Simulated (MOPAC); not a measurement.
Job for MOPAC: AM1 on C3H6 (SMILES C=CC), a point of a bond scan (R = 1.641 Å).

```
AM1 1SCF PRECISE CHARGE=0 THREADS=1
C3H6

C      1.24573912 1     0.07050533 1    -0.34899722 1
C      0.18042594 1    -0.14572451 1     0.41167874 1
C     -1.23906638 1     0.05241166 1    -0.01610305 1
H      1.15026196 1     0.41909480 1    -1.37155514 1
H      2.25010918 1    -0.09216646 1     0.02031564 1
H      0.32690939 1    -0.49504454 1     1.43066972 1
H     -1.99534163 1     1.14660924 1     0.94477249 1
H     -1.30037968 1     0.40264128 1    -1.04736228 1
H     -1.80624305 1    -0.87955666 1     0.06398058 1
```

The log:

```
*******************************************************************************
 **                                                                           **
 **                              MOPAC v23.2.5                                **
 **                                                                           **
 *******************************************************************************
 ** MOPAC's Digital Object Identifier: https://doi.org/10.5281/zenodo.6511958 **
 **                                                                           **
 ** Please cite the open-source release paper for use of this MOPAC version:  **
 ** J. E. Moussa and J. J. P. Stewart (2026)                                  **
 ** MOPAC: An open-source semiempirical molecular orbital program             **
 ** J. Open Source Softw., 11(119), 8025, https://doi.org/10.21105/joss.08025 **
 *******************************************************************************

                              AM1 CALCULATION RESULTS

 *******************************************************************************
 *  AM1        - The AM1 Hamiltonian to be used
 *
 *
 *
 *                 CHARGE ON SYSTEM = 0
 *
 *
 *
 *  PRECISE    - TIGHTER CRITERIA TO BE USED
 *  1SCF       - DO 1 SCF AND THEN STOP
 *  THREADS=1  - MULTI-THREADING NOT USED
 *  T=         - A TIME OF 172800.0 SECONDS REQUESTED
 *  DUMP=N     - RESTART FILE WRITTEN EVERY 7200.0 SECONDS REQUESTED
 *******************************************************************************
AM1 1SCF PRECISE CHARGE=0 THREADS=1
 C3H6

   ATOM   CHEMICAL          X               Y               Z
  NUMBER   SYMBOL      (ANGSTROMS)     (ANGSTROMS)     (ANGSTROMS)

     1       C          1.24573912  *   0.07050533  *  -0.34899722  *
     2       C          0.18042594  *  -0.14572451  *   0.41167874  *
     3       C         -1.23906638  *   0.05241166  *  -0.01610305  *
     4       H          1.15026196  *   0.41909480  *  -1.37155514  *
     5       H          2.25010918  *  -0.09216646  *   0.02031564  *
     6       H          0.32690939  *  -0.49504454  *   1.43066972  *
     7       H         -1.99534163  *   1.14660924  *   0.94477249  *
     8       H         -1.30037968  *   0.40264128  *  -1.04736228  *
     9       H         -1.80624305  *  -0.87955666  *   0.06398058  *



          CARTESIAN COORDINATES

    NO.       ATOM           X           Y           Z

     1         C          1.2457      0.0705     -0.3490
     2         C          0.1804     -0.1457      0.4117
     3         C         -1.2391      0.0524     -0.0161
     4         H          1.1503      0.4191     -1.3716
     5         H          2.2501     -0.0922      0.0203
     6         H          0.3269     -0.4950      1.4307
     7         H         -1.9953      1.1466      0.9448
     8         H         -1.3004      0.4026     -1.0474
     9         H         -1.8062     -0.8796      0.0640

  H: (AM1): M.J.S. DEWAR ET AL, J. AM. CHEM. SOC. 107 3902-3909 (1985)
  C: (AM1): M.J.S. DEWAR ET AL, J. AM. CHEM. SOC. 107 3902-3909 (1985)

           Empirical Formula: C3 H6  =     9 atoms



      MOLECULAR POINT GROUP   :   C1


      RHF CALCULATION, NO. OF DOUBLY OCCUPIED LEVELS = 9


 -------------------------------------------------------------------------------
 AM1 1SCF PRECISE CHARGE=0 THREADS=1
 C3H6



     1SCF WAS SPECIFIED, SO BFGS WAS NOT USED
     SCF FIELD WAS ACHIEVED


                              AM1 CALCULATION
                                                       MOPAC v23.2.5 Linux




          FINAL HEAT OF FORMATION =         59.46819 KCAL/MOL =     248.81490 KJ/MOL


          COSMO AREA              =         95.15 SQUARE ANGSTROMS
          COSMO VOLUME            =         76.82 CUBIC ANGSTROMS

          IONIZATION POTENTIAL    =          9.698188 EV
          HOMO LUMO ENERGIES (EV) =         -9.698  0.941
          NO. OF FILLED LEVELS    =          9
          MOLECULAR WEIGHT        =         42.0804         POINT GROUP:  C1

          MOLECULAR DIMENSIONS (Angstroms)

            Atom       Atom       Distance
            H     7    H     5     4.51808
            H     4    H     6     2.85726
            H     5    H     9     2.01892


          SCF CALCULATIONS        =          1





   ATOM   CHEMICAL          X               Y               Z
  NUMBER   SYMBOL      (ANGSTROMS)     (ANGSTROMS)     (ANGSTROMS)

     1       C          1.24573912  *   0.07050533  *  -0.34899722  *
     2       C          0.18042594  *  -0.14572451  *   0.41167874  *
     3       C         -1.23906638  *   0.05241166  *  -0.01610305  *
     4       H          1.15026196  *   0.41909480  *  -1.37155514  *
     5       H          2.25010918  *  -0.09216646  *   0.02031564  *
     6       H          0.32690939  *  -0.49504454  *   1.43066972  *
     7       H         -1.99534163  *   1.14660924  *   0.94477249  *
     8       H         -1.30037968  *   0.40264128  *  -1.04736228  *
     9       H         -1.80624305  *  -0.87955666  *   0.06398058  *

                             CARTESIAN COORDINATES

   1    C        1.245739120     0.070505330    -0.348997220
   2    C        0.180425940    -0.145724510     0.411678740
   3    C       -1.239066380     0.052411660    -0.016103050
   4    H        1.150261960     0.419094800    -1.371555140
   5    H        2.250109180    -0.092166460     0.020315640
   6    H        0.326909390    -0.495044540     1.430669720
   7    H       -1.995341630     1.146609240     0.944772490
   8    H       -1.300379680     0.402641280    -1.047362280
   9    H       -1.806243050    -0.879556660     0.063980580


           Empirical Formula: C3 H6  =     9 atoms



      MOLECULAR POINT GROUP   :   C1


                  EIGENVALUES
 -34.72227 -27.12856 -20.46365 -15.85549 -14.35127 -13.21598 -11.89514 -11.67222
  -9.69819   0.94124   2.12826   4.08366   4.39346   4.69176   4.97408   5.16478
   5.71243   5.87852


              NET ATOMIC CHARGES AND DIPOLE CONTRIBUTIONS

  ATOM NO.   TYPE          CHARGE      No. of ELECS.   s-Pop       p-Pop
    1          C          -0.222392        4.2224     1.24021     2.98219
    2          C          -0.160537        4.1605     1.22713     2.93340
    3          C          -0.184394        4.1844     1.26691     2.91748
    4          H           0.108447        0.8916     0.89155
    5          H           0.112406        0.8876     0.88759
    6          H           0.113647        0.8864     0.88635
    7          H           0.069125        0.9309     0.93088
    8          H           0.079308        0.9207     0.92069
    9          H           0.084390        0.9156     0.91561
 DIPOLE           X         Y         Z       TOTAL
 POINT-CHG.    -0.270     0.067     0.088     0.292
 HYBRID         0.092    -0.110    -0.070     0.159
 SUM           -0.178    -0.043     0.018     0.184


          ATOMIC ORBITAL ELECTRON POPULATIONS

     Atom    s        px        py        pz
    1  C   1.24021   0.97226   1.01242   0.99750
    2  C   1.22713   0.94054   0.99595   0.99690
    3  C   1.26691   0.92856   0.99581   0.99311
    4  H   0.89155
    5  H   0.88759
    6  H   0.88635
    7  H   0.93088
    8  H   0.92069
    9  H   0.91561

 **********************
 *                    *
 * JOB ENDED NORMALLY *
 *                    *
 **********************




 == MOPAC DONE ==
```

The run finished.

Cost: very roughly 0.03 core-seconds.
